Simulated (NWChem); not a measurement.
# SVWN5/cc-pVTZ run of NF3 (SMILES FN(F)F)

We compute energy and forces of NF3. 

Program for the calculation: NWChem 7.3.0.

**What was measured.**

From NIST CCCBDB, for the gas: dipole moment 0.23 D.

The results are compared with them further down.

## 1. The structure to begin with

NF3: 4 atoms, total charge 0, spin state singlet. As SMILES, `FN(F)F`. The coordinates come from a PBE0-D4/def2-TZVP relaxation.

Bond lengths: F1–N2 1.360 Å, N2–F3 1.360 Å, N2–F4 1.360 Å. Angles: F1–N2–F3 102.1°, F1–N2–F4 102.1°, F3–N2–F4 102.1°.

## 2. Energy and forces at SVWN5/cc-pVTZ

Contents of struct.nw:

```
start struct
title "F3N"
memory stack 880 mb heap 220 mb global 1100 mb
charge 0

geometry units angstrom noautosym nocenter noautoz
   F     0.614010    0.000340    1.066930
   N     0.353420   -0.074150   -0.266250
   F    -0.636280   -1.006490   -0.312240
   F    -0.331150    1.080310   -0.488440
end

basis spherical bse
   * library cc-pVTZ
end

dft
   xc slater vwn_5
   grid fine
   convergence energy 1e-08
   iterations 100
   mulliken
end

task dft gradient
```

Run with:

```console
$ nwchem struct.nw > struct.out
```

The program printed:

```text
[...]
          Wavefunction type:  closed shell.
          No. of atoms     :     4
          No. of electrons :    34
[...]
          Charge           :     0
          Spin multiplicity:     1
[...]
          AO basis - number of functions:   120
[...]
              XC Information
              --------------
                        Slater Exchange Functional  1.000 local
                      VWN V Correlation Functional  1.000 local
[...]
 d= 0,ls=0.0,diis     1   -351.6365320861 -4.86D+02  1.48D-02  4.56D+00     2.6
[...]
 d= 0,ls=0.0,diis    10   -351.9327038022 -4.00D-10  5.66D-08  3.04D-10    20.1
         Total DFT energy =     -351.932703802163
      One electron energy =     -757.954514401900
           Coulomb energy =      307.468561159361
    Exchange-Corr. energy =      -35.722819866036
 Nuclear repulsion energy =      134.276069306411
[...]
      Total Density - Mulliken Population Analysis
     ---------------------------------------------
    Atom       Charge   Shell Charges
 -----------   ------   -------------------------------------------------------
    1 F    9     9.08   1.92  0.29  1.06  0.64  1.58  2.28  1.29  0.00  0.02  0.00
    2 N    7     6.76   1.91  0.28  1.04  0.53  0.86  1.48  0.43  0.02  0.18  0.02
    3 F    9     9.08   1.92  0.29  1.06  0.64  1.58  2.28  1.29  0.00  0.02  0.00
    4 F    9     9.08   1.92  0.29  1.06  0.64  1.58  2.28  1.29  0.00  0.02  0.00
[...]
  wavefunction    = closed shell
                         DFT ENERGY GRADIENTS
    atom               coordinates                        gradient
                 x          y          z           x          y          z
   1 F       1.160311   0.000643   2.016205   -0.000833  -0.000502  -0.007439
   2 N       0.667867  -0.140123  -0.503140   -0.009072   0.001911   0.006838
   3 F      -1.202395  -1.901990  -0.590048    0.005753   0.004801  -0.000168
   4 F      -0.625783   2.041490  -0.923018    0.004153  -0.006210   0.000769
[...]
```

Run time: 28 s. Hardware: 1 thread of AMD EPYC 7B13 (Zen 3), shared host; peak memory 0.13 GiB.

## 3. Outcome

At SVWN5/cc-pVTZ:

| quantity | value |
| --- | --- |
| total energy | -351.93270 Eh |
| dipole moment | 0.01 D |
| HOMO energy | -8.34 eV |
| LUMO energy | -0.89 eV |
| HOMO–LUMO gap | 7.45 eV |
| largest force on an atom | 0.592 eV/Å |

What this shows: Mulliken charges run from -0.08 on F1 to +0.24 on N2; they depend strongly on the basis. The largest force is 0.59 eV/Å: the shape isn't a stationary point for this species at this level. Experiment gives 0.23 D for the dipole moment (NIST CCCBDB), so the computed value is 0.22 D (97 %) too low.
